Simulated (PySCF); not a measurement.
# C2H2B: levels of theory, part 4 of 4

Aim: for C2H2B, compare levels of theory; the runs are relaxation and vibrations and intensities.

PySCF 2.14.0; relaxation, b3lyp, aug-cc-pvtz, and further levels as typed in the inputs. Earlier steps stand in the parts before.

### 5 Vibrations and intensities: vibrations and intensities, pbe0, aug-cc-pvtz

It takes the final geometry of step 4.

The input, run.py:

```python
from pyscf import gto, dft
from pyscf.hessian import thermo
import numpy as np
mol = gto.M(atom="mol.xyz", basis="aug-cc-pvtz", spin=1, verbose=4)
mf = dft.UKS(mol, xc="pbe0").density_fit().run(conv_tol=1e-9)
mol.verbose = 0; x = mol.atom_coords(); n = x.size; h = np.zeros((n, n + 3))
def point(d):
    m = mol.set_geom_(x + d.reshape(-1, 3), unit="Bohr", inplace=False); s = dft.UKS(m, xc="pbe0").density_fit()
    s.grids.level = 4
    s.run(mf.make_rdm1(), conv_tol=1e-10); g = s.nuc_grad_method(); g.grid_response = True
    return np.append(g.kernel(), s.dip_moment(unit="AU", verbose=0))
for k in range(n): d = np.zeros(n); d[k] = 0.01; h[k] = (point(d) - point(-d)) / 0.02
H = (h[:, :n] + h[:, :n].T) / 2
f = thermo.harmonic_analysis(mol, H.reshape(mol.natm, 3, mol.natm, 3).transpose(0, 2, 1, 3))
print("harmonic vibrations: frequency (1/cm), infrared intensity (km/mol)")
for w, q in zip(f["freq_wavenumber"], f["norm_mode"]): t = q.ravel() @ h[:, n:]; print(f"  {w.real - w.imag:9.2f} {974.88 * t @ t:9.2f}")
for name, m in {"11B": {"1": 11.00930536, "2": 12.0, "3": 12.0, "4": 1.00782503, "5": 1.00782503}, "10B": {"1": 10.01293695, "2": 12.0, "3": 12.0, "4": 1.00782503, "5": 1.00782503}, "11B D": {"1": 11.00930536, "2": 12.0, "3": 12.0, "4": 2.01410178, "5": 2.01410178}, "10B D": {"1": 10.01293695, "2": 12.0, "3": 12.0, "4": 2.01410178, "5": 2.01410178}, "10B 13C": {"1": 10.01293695, "2": 13.00335484, "3": 13.00335484, "4": 1.00782503, "5": 1.00782503}}.items():
    mol.nucprop = {int(a): dict(mass=v) for a, v in m.items()}
    print("isotopologue", name, *(f"{x.real - x.imag:.2f}" for x in thermo.harmonic_analysis(mol, H.reshape(mol.natm, 3, mol.natm, 3).transpose(0, 2, 1, 3))["freq_wavenumber"]))
```

The run is started by

```sh
python run.py
```

Output:

```text
[INPUT] num. atoms = 5
[INPUT] num. electrons = 19
[INPUT] charge = 0
[INPUT] spin (= nelec alpha-beta = 2S) = 1
[INPUT] symmetry False subgroup None
[INPUT] Mole.unit = angstrom
[INPUT] Symbol           X                Y                Z      unit          X                Y                Z       unit  Magmom
[INPUT]  1 B     -0.010986570000   0.009086940000   0.000000000000 AA   -0.020761608348   0.017171827910   0.000000000000 Bohr   0.0
[INPUT]  2 C      1.434864640000   0.066789030000   0.000000000000 AA    2.711501195423   0.126212974825   0.000000000000 Bohr   0.0
[INPUT]  3 C      2.654203640000   0.003721010000   0.000000000000 AA    5.015717958424   0.007031689807   0.000000000000 Bohr   0.0
[INPUT]  4 H      3.717964530000  -0.046566870000   0.000000000000 AA    7.025934702547  -0.087998630778   0.000000000000 Bohr   0.0
[INPUT]  5 H     -0.955550340000   0.716921200000   0.000000000000 AA   -1.805728440835   1.354784720895   0.000000000000 Bohr   0.0

nuclear repulsion = 42.1081896511225
number of shells = 57
number of NR pGTOs = 224
number of NR cGTOs = 184
basis = aug-cc-pvtz
ecp = {}

******** <class 'pyscf.df.df_jk.DFUKS'> ********
method = DFUKS
initial guess = minao
damping factor = 0
level_shift factor = 0
DIIS = <class 'pyscf.scf.diis.CDIIS'>
diis_start_cycle = 1
diis_space = 8
diis_damp = 0
SCF conv_tol = 1e-09
SCF conv_tol_grad = None
SCF max_cycles = 50
direct_scf = False
number electrons alpha = 10  beta = 9
XC library pyscf.dft.libxc version 7.0.0
    S. Lehtola, C. Steigemann, M. J.T. Oliveira, and M. A.L. Marques.,  SoftwareX 7, 1–5 (2018)
XC functionals = pbe0
    C. Adamo and V. Barone.,  J. Chem. Phys. 110, 6158 (1999)
    M. Ernzerhof and G. E. Scuseria.,  J. Chem. Phys. 110, 5029 (1999)
radial grids:
    Treutler-Ahlrichs [JCP 102, 346 (1995); DOI:10.1063/1.469408] (M4) radial grids

becke partition: Becke, JCP 88, 2547 (1988); DOI:10.1063/1.454033
pruning grids: <function nwchem_prune at 0xf2b573080180>
grids dens level: 3
symmetrized grids: False
atomic radii adjust function: <function treutler_atomic_radii_adjust at 0xf2b573080860>
small_rho_cutoff = 0
Set gradient conv threshold to 3.16228e-05
tot grids = 61904
******** <class 'pyscf.df.df.DF'> ********
auxbasis = aug-cc-pvtz-jkfit
init E= -102.229172820933
[... the frontier-level lines of each cycle are left out ...]


cycle= 1 E= -101.974222345881  delta_E= 0.255  |g|= 0.237  |ddm|= 1.79
cycle= 2 E= -101.960731525355  delta_E= 0.0135  |g|= 0.289  |ddm|= 0.653
cycle= 3 E= -102.007076164285  delta_E= -0.0463  |g|= 0.0383  |ddm|= 0.262
cycle= 4 E= -102.007101510734  delta_E= -2.53e-05  |g|= 0.0412  |ddm|= 0.054
cycle= 5 E= -102.008078462747  delta_E= -0.000977  |g|= 0.00715  |ddm|= 0.0457
cycle= 6 E= -102.008132046573  delta_E= -5.36e-05  |g|= 0.00219  |ddm|= 0.0123
cycle= 7 E= -102.008140041003  delta_E= -7.99e-06  |g|= 0.000589  |ddm|= 0.00905
cycle= 8 E= -102.00814101437  delta_E= -9.73e-07  |g|= 0.00032  |ddm|= 0.00161
cycle= 9 E= -102.008141503997  delta_E= -4.9e-07  |g|= 0.000144  |ddm|= 0.00143
cycle= 10 E= -102.008141626081  delta_E= -1.22e-07  |g|= 5.46e-05  |ddm|= 0.000871
cycle= 11 E= -102.008141639439  delta_E= -1.34e-08  |g|= 2.5e-05  |ddm|= 0.000271
cycle= 12 E= -102.008141641927  delta_E= -2.49e-09  |g|= 9.23e-06  |ddm|= 0.000113
cycle= 13 E= -102.008141642178  delta_E= -2.51e-10  |g|= 6.94e-06  |ddm|= 2.81e-05
Extra cycle  E= -102.008141642183  delta_E= -4.97e-12  |g|= 9.41e-06  |ddm|= 1.31e-05
converged SCF energy = -102.008141642183  <S^2> = 0.76519263  2S+1 = 2.0151354
harmonic vibrations: frequency (1/cm), infrared intensity (km/mol)
     266.54      4.65
     337.59     13.02
     473.29     59.11
     560.81     32.35
     804.54     22.01
    1038.91     21.09
    2025.09     11.98
    2758.09     53.89
    3459.31     70.66
isotopologue 11B 266.39 337.59 473.37 559.52 804.69 1033.52 2025.78 2755.79 3459.77
isotopologue 10B 267.68 338.10 473.37 566.77 804.69 1062.89 2026.68 2769.41 3459.77
isotopologue 11B D 246.91 280.14 374.27 482.98 641.36 986.88 1900.41 2064.97 2652.37
isotopologue 10B D 248.30 280.32 374.64 490.51 641.37 1012.07 1900.74 2086.51 2652.42
isotopologue 10B 13C 260.24 330.02 469.25 563.29 796.60 1050.52 1954.16 2769.16 3442.95
```

Wall time 9.4 min (4 threads of Arm Neoverse N1, shared host).

Harmonic frequencies from the force constants, with isotope-averaged masses (PySCF's default) and rigid motions projected out (i: imaginary):

```
mode  cm⁻¹  IR (km/mol)
   1   267          4.7
   2   338         13.0
   3   473         59.1
   4   561         32.4
   5   805         22.0
   6  1039         21.1
   7  2025         12.0
   8  2758         53.9
   9  3459         70.7
```

### 6 Summary of results

What follows sums up all 4 parts.

```
                     quantity             value
harmonic frequencies (step 3)  272 to 3449 cm⁻¹
   zero-point energy (step 3)          0.722 eV
harmonic frequencies (step 5)  267 to 3459 cm⁻¹
   zero-point energy (step 5)          0.727 eV
```

What this shows: In step 3 all modes are real: a minimum. In step 5 all modes are real: a minimum.
